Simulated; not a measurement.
# AlNHCl (singlet): one geometry, many settings at a displaced geometry (v2), part 2 of 2

Gaussian basis; the settings change from run to run. The steps go on from the part before.

## (8) MRCISD+Q(6,6)/STO-3G

The input, in.yaml:

```yaml
crystal:
  periodic: [false, false, false]
  atoms:
    - {symbol: Cl, position_ang: [0.073473, -0.039346, 1.433814]}
    - {symbol: Al, position_ang: [-0.091422, 0.165681, -0.611458]}
    - {symbol: N, position_ang: [-0.014786, -0.242293, -2.234206]}
    - {symbol: H, position_ang: [0.068411, 0.315829, -3.017120]}
basis:
  gaussian: {orbitals: STO-3G}
correlation: {method: fic_mrcisd_q, electrons: outside_noble_gas, active_space: {window: {electrons: 6, orbitals: 6}, states: [{multiplicity: 1, weights: [1, 1]}, {multiplicity: 3, weights: [1]}], root: 0}}
```

Run with:

```bash
> dft run in.yaml --threads 1 --pin off --events-out ev --progress --plain --max-ram 2393MiB
```

The program printed:

```text
Functional definition: HF
  name "HF"
  cite "Fock, Z. Phys. 61, 126 (1930) doi:10.1007/BF01340294"
  parent pbe
  exchange = exact_x
  correlation = 0
408 factors; integrals over basis functions are off by at most 3.6e-8 eV
mean field evaluation 1: about -20346.1341 eV, gradient 3.4e1 eV
mean field evaluation 2: about -20346.1525 eV, gradient 3.4e1 eV
mean field evaluation 4: about -20350.8566 eV, gradient 1.8e0 eV
mean field evaluation 8: about -20350.8791 eV, gradient 2.0e-2 eV
mean field -20350.87685364 eV, -747.8809300515 hartree, gradient 2.3e-6 eV, S^2 0.000000; 0 other end points of the search recorded, 0 dependent functions left out; unrestricted orbitals would lower it
reference -20350.87685364 eV, -747.8809300515 hartree; 19, 19 occupied and 5, 5 virtual orbitals, 408 factors
state -20353.38825129 eV, -747.9732222130 hartree
state -20350.24006692 eV, -747.8575285710 hartree
contracted CI cycle   1: correlation 0.00000000 eV, 0.0000000000 hartree, residual 6.79e0 eV
contracted CI cycle   2: correlation -1.03397840 eV, -0.0379980055 hartree, residual 1.63e0 eV
contracted CI cycle   3: correlation -1.11632321 eV, -0.0410241211 hartree, residual 6.06e-1 eV
contracted CI cycle   4: correlation -1.12719760 eV, -0.0414237476 hartree, residual 2.51e-1 eV
contracted CI cycle   5: correlation -1.12886450 eV, -0.0414850052 hartree, residual 9.39e-2 eV
contracted CI cycle   6: correlation -1.12908138 eV, -0.0414929753 hartree, residual 2.99e-2 eV
contracted CI cycle   7: correlation -1.12910221 eV, -0.0414937409 hartree, residual 9.54e-3 eV
contracted CI cycle   8: correlation -1.12910417 eV, -0.0414938127 hartree, residual 2.85e-3 eV
contracted CI cycle   9: correlation -1.12910434 eV, -0.0414938193 hartree, residual 8.59e-4 eV
state -20353.38825129 eV, -747.9732222130 hartree; corrected -20354.55983683 eV, -748.0162771873 hartree
contracted CI cycle   1: correlation 0.00000000 eV, 0.0000000000 hartree, residual 6.30e0 eV
contracted CI cycle   2: correlation -0.93319512 eV, -0.0342942880 hartree, residual 1.49e0 eV
contracted CI cycle   3: correlation -1.00705228 eV, -0.0370084886 hartree, residual 5.06e-1 eV
contracted CI cycle   4: correlation -1.01471401 eV, -0.0372900521 hartree, residual 1.84e-1 eV
contracted CI cycle   5: correlation -1.01577079 eV, -0.0373288881 hartree, residual 7.74e-2 eV
contracted CI cycle   6: correlation -1.01596873 eV, -0.0373361623 hartree, residual 3.51e-2 eV
contracted CI cycle   7: correlation -1.01600808 eV, -0.0373376084 hartree, residual 1.51e-2 eV
contracted CI cycle   8: correlation -1.01601492 eV, -0.0373378597 hartree, residual 6.32e-3 eV
contracted CI cycle   9: correlation -1.01601599 eV, -0.0373378991 hartree, residual 2.20e-3 eV
contracted CI cycle  10: correlation -1.01601611 eV, -0.0373379033 hartree, residual 7.13e-4 eV
state -20350.24006692 eV, -747.8575285710 hartree; corrected -20351.29676726 eV, -747.8963615922 hartree
state -20350.83806179 eV, -747.8795044774 hartree
contracted CI cycle   1: correlation 0.00000000 eV, 0.0000000000 hartree, residual 6.56e0 eV
contracted CI cycle   2: correlation -0.99604815 eV, -0.0366040942 hartree, residual 1.51e0 eV
contracted CI cycle   3: correlation -1.07319410 eV, -0.0394391556 hartree, residual 5.13e-1 eV
contracted CI cycle   4: correlation -1.08227288 eV, -0.0397727946 hartree, residual 2.18e-1 eV
contracted CI cycle   5: correlation -1.08407539 eV, -0.0398390357 hartree, residual 1.07e-1 eV
contracted CI cycle   6: correlation -1.08442643 eV, -0.0398519364 hartree, residual 4.21e-2 eV
contracted CI cycle   7: correlation -1.08447054 eV, -0.0398535571 hartree, residual 1.35e-2 eV
contracted CI cycle   8: correlation -1.08447496 eV, -0.0398537199 hartree, residual 4.48e-3 eV
contracted CI cycle   9: correlation -1.08447549 eV, -0.0398537390 hartree, residual 1.61e-3 eV
state -20350.83806179 eV, -747.8795044774 hartree; corrected -20351.97008872 eV, -747.9211056997 hartree
state -20353.36469560 eV, -747.9723565573 hartree
state -20350.12690071 eV, -747.8533697895 hartree
contracted CI cycle   1: correlation 0.00000000 eV, 0.0000000000 hartree, residual 7.37e0 eV
contracted CI cycle   2: correlation -1.10019598 eV, -0.0404314566 hartree, residual 1.71e0 eV
contracted CI cycle   3: correlation -1.16892986 eV, -0.0429573799 hartree, residual 4.76e-1 eV
contracted CI cycle   4: correlation -1.17396183 eV, -0.0431423015 hartree, residual 1.41e-1 eV
contracted CI cycle   5: correlation -1.17439641 eV, -0.0431582720 hartree, residual 4.59e-2 eV
contracted CI cycle   6: correlation -1.17443763 eV, -0.0431597870 hartree, residual 1.36e-2 eV
contracted CI cycle   7: correlation -1.17444148 eV, -0.0431599284 hartree, residual 4.30e-3 eV
contracted CI cycle   8: correlation -1.17444185 eV, -0.0431599418 hartree, residual 1.24e-3 eV
state -20353.36469560 eV, -747.9723565573 hartree; corrected -20354.57529945 eV, -748.0168454281 hartree
contracted CI cycle   1: correlation 0.00000000 eV, 0.0000000000 hartree, residual 7.06e0 eV
contracted CI cycle   2: correlation -1.03491942 eV, -0.0380325872 hartree, residual 1.73e0 eV
contracted CI cycle   3: correlation -1.11365604 eV, -0.0409261046 hartree, residual 5.39e-1 eV
contracted CI cycle   4: correlation -1.12138471 eV, -0.0412101279 hartree, residual 1.78e-1 eV
contracted CI cycle   5: correlation -1.12222067 eV, -0.0412408489 hartree, residual 5.79e-2 eV
contracted CI cycle   6: correlation -1.12230283 eV, -0.0412438683 hartree, residual 1.87e-2 eV
contracted CI cycle   7: correlation -1.12231165 eV, -0.0412441922 hartree, residual 6.63e-3 eV
contracted CI cycle   8: correlation -1.12231266 eV, -0.0412442296 hartree, residual 2.07e-3 eV
contracted CI cycle   9: correlation -1.12231276 eV, -0.0412442332 hartree, residual 6.69e-4 eV
state -20350.12690071 eV, -747.8533697895 hartree; corrected -20351.28947431 eV, -747.8960935814 hartree
state -20350.79307278 eV, -747.8778511616 hartree
contracted CI cycle   1: correlation 0.00000000 eV, 0.0000000000 hartree, residual 7.16e0 eV
contracted CI cycle   2: correlation -1.05336556 eV, -0.0387104703 hartree, residual 1.73e0 eV
contracted CI cycle   3: correlation -1.13005142 eV, -0.0415286236 hartree, residual 5.14e-1 eV
contracted CI cycle   4: correlation -1.13691236 eV, -0.0417807587 hartree, residual 1.57e-1 eV
contracted CI cycle   5: correlation -1.13754811 eV, -0.0418041221 hartree, residual 4.72e-2 eV
contracted CI cycle   6: correlation -1.13760236 eV, -0.0418061156 hartree, residual 1.48e-2 eV
contracted CI cycle   7: correlation -1.13760794 eV, -0.0418063208 hartree, residual 5.19e-3 eV
contracted CI cycle   8: correlation -1.13760853 eV, -0.0418063424 hartree, residual 1.70e-3 eV
state -20350.79307278 eV, -747.8778511616 hartree; corrected -20351.96889043 eV, -747.9210616635 hartree
state -20353.36469560 eV, -747.9723565573 hartree; corrected -20354.57529945 eV, -748.0168454281 hartree
state -20350.12690071 eV, -747.8533697895 hartree; corrected -20351.28947431 eV, -747.8960935814 hartree
state -20350.79307278 eV, -747.8778511616 hartree; corrected -20351.96889043 eV, -747.9210616635 hartree
WARN: the results are in doubt because another end's mean lies 0.061 eV lower, and its corrected mean 0.002 eV higher
Total energy: -20354.57529945 eV, -748.0168454281 hartree
In doubt: another end's mean lies 0.061 eV lower, and its corrected mean 0.002 eV higher
```

Run time: 2.2 s. Hardware: 1 thread of Arm Neoverse V2, shared host.

From the report: 400 determinants; active occupations (of the averaged states) 1.99, 1.90, 1.32, 0.73, 0.05, 0.02. Mind the lines of doubt at the end of the log.

## (9) CCSD on RHF/cc-pVDZ

The input, in.yaml:

```yaml
crystal:
  periodic: [false, false, false]
  atoms:
    - {symbol: Cl, position_ang: [0.073473, -0.039346, 1.433814]}
    - {symbol: Al, position_ang: [-0.091422, 0.165681, -0.611458]}
    - {symbol: N, position_ang: [-0.014786, -0.242293, -2.234206]}
    - {symbol: H, position_ang: [0.068411, 0.315829, -3.017120]}
basis:
  gaussian: {orbitals: cc-pVDZ}
magnetization: {spin_polarized: false}
correlation: {method: ccsd, electrons: outside_noble_gas}
output: {forces: true}
```

Same command.

The program printed:

```text
Functional definition: HF
  name "HF"
  cite "Fock, Z. Phys. 61, 126 (1930) doi:10.1007/BF01340294"
  parent pbe
  exchange = exact_x
  correlation = 0
556 factors; integrals over basis functions are off by at most 7.9e-4 eV
mean field evaluation 1: about -20579.0257 eV, gradient 4.4e1 eV
mean field evaluation 2: about -20579.0286 eV, gradient 4.4e1 eV
mean field evaluation 4: about -20584.0338 eV, gradient 3.4e0 eV
mean field evaluation 8: about -20584.0899 eV, gradient 1.1e-1 eV
mean field evaluation 16: about -20584.0799 eV, gradient 9.1e-1 eV
mean field -20584.09010300 eV, -756.4513588877 hartree, gradient 9.8e-7 eV, S^2 0.000000; 0 other end points of the search recorded, 0 dependent functions left out; unrestricted orbitals would lower it
11 core orbitals not correlated: weight in the atoms' cores, before any rotation towards them, 1.000 or more for the frozen orbitals, at most 0.000 for the correlated occupied ones
reference -20584.09010300 eV, -756.4513588877 hartree; 8, 8 occupied and 36, 36 virtual orbitals, 556 factors
second order -10.14472125 eV of doubles, -0.00000000 eV of singles
cycle   1  -10.14656161 eV  change   -1.8e-3 eV  update   1.3e-1
cycle   2  -10.45293129 eV  change   -3.1e-1 eV  update   5.3e-2
cycle   3  -10.58755349 eV  change   -1.3e-1 eV  update   2.9e-2
cycle   4  -10.58531824 eV  change    2.2e-3 eV  update   8.7e-3
cycle   5  -10.58310492 eV  change    2.2e-3 eV  update   3.7e-3
cycle   6  -10.58432242 eV  change   -1.2e-3 eV  update   1.6e-3
cycle   7  -10.58409909 eV  change    2.2e-4 eV  update   9.1e-4
cycle   8  -10.58441959 eV  change   -3.2e-4 eV  update   3.5e-4
cycle   9  -10.58440034 eV  change    1.9e-5 eV  update   1.4e-4
cycle  10  -10.58427734 eV  change    1.2e-4 eV  update   5.0e-5
cycle  11  -10.58429673 eV  change   -1.9e-5 eV  update   2.5e-5
cycle  12  -10.58432085 eV  change   -2.4e-5 eV  update   1.3e-5
cycle  13  -10.58432807 eV  change   -7.2e-6 eV  update   7.6e-6
cycle  14  -10.58432840 eV  change   -3.3e-7 eV  update   3.8e-6
cycle  15  -10.58432258 eV  change    5.8e-6 eV  update   1.9e-6
the calculation of the forces begins
mean field evaluation 32: about -20584.0854 eV, gradient 3.6e-2 eV
Total energy: -20594.67442557 eV, -756.8403255681 hartree
Atom 0 at     0.073473    -0.039346     1.433814 Å, force    -0.027884    -0.118940     0.812121 eV/Å
Atom 1 at    -0.091422     0.165681    -0.611458 Å, force     0.079879     0.230825    -0.485614 eV/Å
Atom 2 at    -0.014786    -0.242293    -2.234206 Å, force    -0.207580    -1.818081     2.117773 eV/Å
Atom 3 at     0.068411     0.315829    -3.017120 Å, force     0.155585     1.706196    -2.444279 eV/Å
Dipole moment:    -0.040199     0.285642     0.243399 e Å
```

Run time: 1.7 s. Hardware: 1 thread of Arm Neoverse V2, shared host.

From the report: correlation -10.5843 eV; T1 0.025; largest double amplitude 0.08.

## (10) BCCD(T) on UHF/cc-pVDZ

in.yaml, as its differences from that of step 9:

```diff
@@ -9,4 +9,4 @@
   gaussian: {orbitals: cc-pVDZ}
-magnetization: {spin_polarized: false}
-correlation: {method: ccsd, electrons: outside_noble_gas}
-output: {forces: true}
+magnetization: {spin_polarized: true, initial_magnetization: 0}
+correlation: {method: bccd_t, electrons: outside_noble_gas}
+scf: {lower_state_search: full}
```

The command is unchanged.

The program printed:

```text
Functional definition: HF
  name "HF"
  cite "Fock, Z. Phys. 61, 126 (1930) doi:10.1007/BF01340294"
  parent pbe
  exchange = exact_x
  correlation = 0
556 factors; integrals over basis functions are off by at most 7.9e-4 eV
mean field evaluation 1: about -20579.0257 eV, gradient 3.1e1 eV
mean field evaluation 2: about -20579.0286 eV, gradient 3.1e1 eV
mean field evaluation 4: about -20584.0338 eV, gradient 2.4e0 eV
mean field evaluation 8: about -20584.0901 eV, gradient 2.3e-3 eV
mean field evaluation 16: about -20584.2925 eV, gradient 2.8e-2 eV
mean field evaluation 32: about -20584.2924 eV, gradient 1.2e-3 eV
mean field evaluation 64: about -20584.2893 eV, gradient 2.0e-1 eV
mean field evaluation 96: about -20582.0855 eV, gradient 6.2e0 eV
mean field evaluation 128: about -20581.2892 eV, gradient 1.4e1 eV
mean field evaluation 160: about -20584.2821 eV, gradient 3.3e-1 eV
mean field evaluation 192: about -20583.2255 eV, gradient 7.8e-4 eV
mean field evaluation 224: about -20583.2249 eV, gradient 8.6e-2 eV
mean field evaluation 256: about -20582.1433 eV, gradient 2.9e0 eV
mean field evaluation 288: about -20582.5536 eV, gradient 9.5e0 eV
mean field evaluation 320: about -20582.6218 eV, gradient 4.8e0 eV
mean field evaluation 352: about -20583.2253 eV, gradient 9.3e-2 eV
mean field evaluation 384: about -20582.5725 eV, gradient 4.3e0 eV
mean field -20584.29240640 eV, -756.4587934006 hartree, gradient 1.9e-6 eV, S^2 0.575803; 17 other end points of the search recorded, 0 dependent functions left out
determinant -20584.29240640 eV, -756.4587934006 hartree, with singles and doubles -20594.59666361 eV, -756.8374678686 hartree
determinant -20583.22550019 eV, -756.4195853206 hartree, with singles and doubles -20592.40863182 eV, -756.7570591837 hartree
11 core orbitals not correlated: weight in the atoms' cores, before any rotation towards them, 1.000 or more for the frozen orbitals, at most 0.000 for the correlated occupied ones
reference -20584.29240640 eV, -756.4587934006 hartree; 8, 8 occupied and 36, 36 virtual orbitals, 556 factors
second order -9.06280084 eV of doubles, -0.00000000 eV of singles
cycle   1  -10.20890446 eV  change    9.5e-2 eV  update   9.1e-2
cycle   2  -10.34586157 eV  change   -1.4e-1 eV  update   4.3e-2
cycle   3  -10.34932609 eV  change   -3.5e-3 eV  update   2.3e-2
cycle   4  -10.32957674 eV  change    2.0e-2 eV  update   1.8e-2
cycle   5  -10.33964042 eV  change   -1.0e-2 eV  update   1.3e-2
cycle   6  -10.34161287 eV  change   -2.0e-3 eV  update   7.6e-3
cycle   7  -10.33401454 eV  change    7.6e-3 eV  update   2.9e-3
cycle   8  -10.33328905 eV  change    7.3e-4 eV  update   1.3e-3
cycle   9  -10.33389401 eV  change   -6.0e-4 eV  update   6.8e-4
cycle  10  -10.33360115 eV  change    2.9e-4 eV  update   4.1e-4
cycle  11  -10.33370175 eV  change   -1.0e-4 eV  update   2.5e-4
cycle  12  -10.33365416 eV  change    4.8e-5 eV  update   1.2e-4
cycle  13  -10.33353898 eV  change    1.2e-4 eV  update   5.9e-5
cycle  14  -10.33360546 eV  change   -6.6e-5 eV  update   3.0e-5
cycle  15  -10.33360907 eV  change   -3.6e-6 eV  update   1.9e-5
perturbative correction -0.44197952 eV, -0.0162424478 hartree
Total energy: -20595.06799498 eV, -756.8547889772 hartree
```

Run time: 7.5 s. Hardware: 1 thread of Arm Neoverse V2, shared host.

From the report: ⟨S²⟩ of the determinant 0.576 (pure singlet: 0.00); correlation -10.7756 eV; largest double amplitude 0.06. The determinant is far from a pure spin state, so its energy mixes those of several spin states (harmless only where they are near-degenerate, as at dissociation).

## (11) The runs in one table

 † marks a result that the program doubts.

```
                                             level         correlated  functions  energy (eV)    time
                                 CASCI(4,2)/STO-3G                            24  -20350.8768  0.09 s
                              CCSD(T) on RHF/6-31G  outside noble gas         37  -20587.3396  0.42 s
                            BCCD(T) on RHF/cc-pVDZ  outside noble gas         55  -20595.0689   2.5 s
                                MP2 on RHF/cc-pVDZ                all         55  -20594.6195  0.45 s
                             CCSD(T) on RHF/6-31G*  outside noble gas         55  -20593.6782  0.81 s
                                MP2 on RHF/cc-pVDZ            valence         55  -20594.2350  0.93 s
MRCISD+Q(6,6)/STO-3G (lowest root of an average) †  outside noble gas         24  -20354.5753   2.2 s
                               CCSD on RHF/cc-pVDZ  outside noble gas         55  -20594.6744   1.7 s
                            BCCD(T) on UHF/cc-pVDZ  outside noble gas         55  -20595.0680   7.5 s
```

## (12) Summary of results

What follows sums up all 2 parts.

| quantity | value |
| --- | --- |
| runs | 9 |
| quickest | CASCI(4,2)/STO-3G, 0.09 s |
| slowest | BCCD(T) on UHF/cc-pVDZ, 7.5 s |

What this shows: Total energies in different bases, with other cores or another treatment of relativity can't be set against each other. BCCD(T) on UHF/cc-pVDZ took 84 times as long as CASCI(4,2)/STO-3G; the jobs differ in more than the method.
